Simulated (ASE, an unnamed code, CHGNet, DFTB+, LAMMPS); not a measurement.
How well does each level of theory give the elastic constant C11 of fcc Ni?

Reference value: 261 GPa (measured, 0 K, low-temperature values given for 0 K; zero-point effects included; as tabulated in Li et al. (2021), arXiv:2102.01972).

```
level (code)                                  value (GPa)  cell (Å³/atom)  difference (%)
--------------------------------------------  -----------  --------------  --------------
EMT (ASE)                                             230           10.60           -11.9
GFN1-xTB as cut by DFTB+                             66.8           14.02             -74
CHGNet 0.3.0                                          275           10.75            +5.4
CHGNet-r²SCAN                                         268           10.53            +2.7
SNAP Ni_Zuo_JPCA2020.quadratic.snap (LAMMPS)          268           10.91            +2.7
LDA (unnamed code)                                          351           10.03             +34
PBE (unnamed code)                                          283           10.89            +8.4
PBEsol (unnamed code)                                       326           10.38             +25
```

Leaving aside GFN1-xTB as cut by DFTB+ (doubt noted below): Once the reference is moved by up to 5.0 % (a margin picked here for doubts on the reference and the settings, and for temperature and zero-point motion) and values within 1.7 % count as equal, the nearest can be CHGNet-r²SCAN (+2.7 %), SNAP Ni_Zuo_JPCA2020.quadratic.snap (+2.7 %), CHGNet 0.3.0 (+5.4 %) or EMT (-11.9 %). Among them LDA (+34 %) misses by most.

The reference isn't brought to a static lattice, while the calculations are for one, so the differences are not the levels' errors alone. Spin-polarised runs: LDA (parallel moments), PBE (parallel moments), PBEsol (parallel moments). GFN1-xTB as cut by DFTB+: the relaxed volume lies over a fifth from the starting cell. GFN1-xTB as cut by DFTB+: the method was fitted mainly to molecules. GFN1-xTB as cut by DFTB+: this magnet was run without spin. GFN1-xTB as cut by DFTB+: codes differ in how they cut the long-range tail of xTB's charge interaction in a crystal, so the value belongs to this code. Each level is taken at its own relaxed cell. The unnamed code's density-functional and Hartree–Fock values are scalar-relativistic unless marked +SOC, with PAW data made under PBE.

Empirical potentials (EMT) are fitted to chosen data: where that held the value shown, agreement is built in, and what lay outside the fit can be far off. Machine-learned potentials (CHGNet 0.3.0, CHGNet-r²SCAN, SNAP Ni_Zuo_JPCA2020.quadratic.snap) are trained on DFT data: a solid inside that data is no test of them.

Differences are worked out from the printed values.

The unnamed code is an electronic-structure program.
